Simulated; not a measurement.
# AlN₂H+ (doublet): inputs that go wrong

3 inputs are run for AlN₂H+ (doublet) as typed; the log has to tell whether the result can be used and what must change.

Method: the settings change from run to run; program: unnamed code, Gaussian basis.

26 further runs of the same task are left out: 6 for a known fault of the program, 12 that didn't finish, 8 set aside as unsound or not needed.

## Step 1: What is computed

The geometry is a PBE0/def2-TZVP stationary point (not a proven minimum) of the parent state, kept for this charge and spin.

4 atoms, charge 1, spin multiplicity 2.

Atoms are counted from 1 here; the program's logs count them from 0.

Bond lengths: Al1–N2 1.879 Å, N2–N3 1.296 Å, N2–H4 1.026 Å. Angles: Al1–N2–N3 128.0°, Al1–N2–H4 118.8°, N3–N2–H4 113.2°.

Geometry (Å):

```xyz
4
charge 1, multiplicity 2
Al    0.0000   -0.0793    1.2035
N     0.0000    0.4134   -0.6097
N     0.0000   -0.3623   -1.6474
H     0.0000    1.4109   -0.8502
```

## Step 2: Attempt 1

The input, in.yaml:

```yaml
crystal:
  periodic: [false, false, false]
  atoms:
    - {symbol: Al, position_ang: [0.000000, -0.079269, 1.203465]}
    - {symbol: N, position_ang: [0.000000, 0.413422, -0.609656]}
    - {symbol: N, position_ang: [0.000000, -0.362251, -1.647435]}
    - {symbol: H, position_ang: [0.000000, 1.410865, -0.850200]}
basis:
  gaussian: {orbitals: cc-pVDZ}
total_charge: 1
magnetization: {spin_polarized: false, initial_magnetization: 1}
correlation: {active_space: {ras: {orbitals: [6, 1, 37], electrons: 33, max_holes: 2, max_particles: 2}, fixed_orbitals: true}}
output: {forces: true}
```

Run with:

```
> dft run in.yaml --threads 1 --pin off --events-out ev --progress --plain --max-ram 2393MiB
```

The program printed:

```text
Functional definition: HF
  name "HF"
  cite "Fock, Z. Phys. 61, 126 (1930) doi:10.1007/BF01340294"
  parent pbe
  exchange = exact_x
  correlation = 0
498 factors; integrals over basis functions are off by at most 1.4e-3 eV
mean field evaluation 1: about -9533.5887 eV, gradient 6.2e1 eV
mean field evaluation 2: about -9533.7370 eV, gradient 6.1e1 eV
mean field evaluation 4: about -9551.0788 eV, gradient 1.4e1 eV
mean field evaluation 8: about -9552.9421 eV, gradient 3.8e0 eV
mean field evaluation 16: about -9553.0675 eV, gradient 1.5e-1 eV
mean field evaluation 32: about -9551.2572 eV, gradient 9.2e-5 eV
mean field evaluation 64: about -9552.9702 eV, gradient 3.5e0 eV
mean field evaluation 96: about -9551.5499 eV, gradient 7.6e-1 eV
mean field evaluation 128: about -9540.6814 eV, gradient 3.8e1 eV
mean field evaluation 160: about -9543.4029 eV, gradient 1.2e1 eV
mean field evaluation 192: about -9551.2572 eV, gradient 1.2e-2 eV
mean field -9553.06801643 eV, -351.0687743016 hartree, gradient 2.0e-6 eV, S^2 0.750000; 8 other end points of the search recorded, 0 dependent functions left out
reference -9553.06801643 eV, -351.0687743016 hartree; 14, 13 occupied and 37, 38 virtual orbitals, 498 factors
Error: 33 electrons in 44 orbitals form no window around the highest filled level of the reference
```

It took 5.5 s on 1 thread of Intel Xeon at 2.50GHz, shared host.

**Diagnosis.** The run stopped with an error. The electron count of the restricted space is wrong. To mend it, count the correlated electrons again.

## Step 3: Attempt 2

The input, in.yaml:

```yaml
crystal:
  periodic: [false, false, false]
  atoms:
    - {symbol: Al, position_ang: [0.000000, -0.079269, 1.203465]}
    - {symbol: N, position_ang: [0.000000, 0.413422, -0.609656]}
    - {symbol: N, position_ang: [0.000000, -0.362251, -1.647435]}
    - {symbol: H, position_ang: [0.000000, 1.410865, -0.850200]}
basis:
  gaussian: {orbitals: 6-31G}
total_charge: 1
magnetization: {spin_polarized: false, initial_magnetization: 1}
correlation: {method: fic_mrcisd_q, electrons: outside_noble_gas, active_space: {window: {electrons: 3, orbitals: 3}, places: [1, 2]}}
scf: {lower_state_search: off}
```

Launched as before.

The program printed:

```text
Error: invalid value for `correlation.active_space`: name one of window, places and ras
```

Run time: 0.03 s. Hardware: 1 thread of Intel Xeon at 2.50GHz, shared host.

What is wrong: The run was refused. The active space is defined twice. Cure: keep one definition.

## Step 4: Attempt 3

The input, in.yaml:

```yaml
crystal:
  periodic: [false, false, false]
  atoms:
    - {symbol: Al, position_ang: [0.000000, -0.079269, 1.203465]}
    - {symbol: N, position_ang: [0.000000, 0.413422, -0.609656]}
    - {symbol: N, position_ang: [0.000000, -0.362251, -1.647435]}
    - {symbol: H, position_ang: [0.000000, 1.410865, -0.850200]}
basis:
  gaussian: {orbitals: def2-TZVPP}
total_charge: 1
magnetization: {spin_polarized: false, initial_magnetization: 1}
correlation: {method: ccsdtq, electrons: all}
scf: {omitted_lower_state_checks: [cluster_reference]}
output: {forces: true}
```

Launched as before.

The program printed:

```text
Functional definition: HF
  name "HF"
  cite "Fock, Z. Phys. 61, 126 (1930) doi:10.1007/BF01340294"
  parent pbe
  exchange = exact_x
  correlation = 0
these checks for a lower state are left out or cut short: cluster_reference
1477 factors; integrals over basis functions are off by at most 2.2e-7 eV
mean field evaluation 1: about -9532.5299 eV, gradient 6.9e1 eV
mean field evaluation 2: about -9532.5335 eV, gradient 6.9e1 eV
mean field evaluation 4: about -9552.1741 eV, gradient 1.3e1 eV
mean field evaluation 8: about -9552.9423 eV, gradient 8.5e0 eV
mean field evaluation 16: about -9554.0913 eV, gradient 1.3e-3 eV
mean field evaluation 32: about -9552.5972 eV, gradient 4.8e-1 eV
mean field evaluation 64: about -9552.4082 eV, gradient 1.3e0 eV
mean field evaluation 96: about -9545.8117 eV, gradient 9.1e0 eV
mean field evaluation 128: about -9547.9750 eV, gradient 1.8e1 eV
mean field -9554.09126300 eV, -351.1063779197 hartree, gradient 3.7e-6 eV, S^2 0.750000; 8 other end points of the search recorded, 0 dependent functions left out
reference -9554.09126300 eV, -351.1063779197 hartree; 14, 13 occupied and 104, 105 virtual orbitals, 1477 factors
```

It took 99 s on 1 thread of Intel Xeon at 2.50GHz, shared host.

Diagnosis: The run was cut at its time limit. The job is too large for the time given. Cure: a smaller basis or space, or a lower level; a longer limit helps only where the log shows it near its end.

## Step 5: Summary

```
attempt                      level                  ended                                                cause    time
      1               CISD/cc-pVDZ    stopped by an error  the electron count of the restricted space is wrong   5.5 s
      2        MRCISD+Q(3,3)/6-31G                refused                    the active space is defined twice  0.03 s
      3  CCSDTQ on ROHF/def2-TZVPP  cut at its time limit              the job is too large for the time given    99 s
```

1 stopped by an error, 1 refused, 1 cut at its time limit.
